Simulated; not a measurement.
Rutile GeO₂, treated with RPBE (plane waves, PAW).

Numerical settings: plane-wave cutoff 520 eV, 8×8×12 k mesh (along the axes of the cell as run), Fermi–Dirac smearing 0.01 eV, scalar-relativistic PAW data made under PBE.

Shape and atoms are relaxed at each volume.

The direct gap at Γ against volume; x = 100 ln(V/10.003 Å³). One gap is withheld.

```csv
V (Å³/atom),x,gap (eV)
9.602,-4.09,?
9.803,-2.02,1.237
10.003,0.00,1.049
10.203,1.98,0.892
10.403,3.92,0.767
```

Task: Fit a straight line to the rows shown, give the volume deformation potential and predict the withheld gap.

Result: Means of the 4 rows: x̄ = 0.970, ȳ = 0.9862 eV. Σ(x − x̄)(y − ȳ) = -1.5526 and Σ(x − x̄)² = 19.604, so the slope is -0.0792 eV per unit of x, and dE_g/d ln V = -7.9 eV. At x = -4.09: 0.9862 + (-0.0792) × (-4.09 − (0.970)) = 1.387 eV. The run gives 1.451 eV, 0.064 eV above the line, as the curve bends the same way over all rows.

Measured, for comparison: band gap 4.68 eV (temperature not stated, no zero-point or thermal correction, direct (forbidden), UV absorption; as tabulated in Mengle et al. (2019), arXiv:1905.10301).

Spin–orbit coupling is not included.

Note: the bulk modulus comes from volumes at which shape and atoms were relaxed.

The program is a quantum-chemistry and plane-wave code.
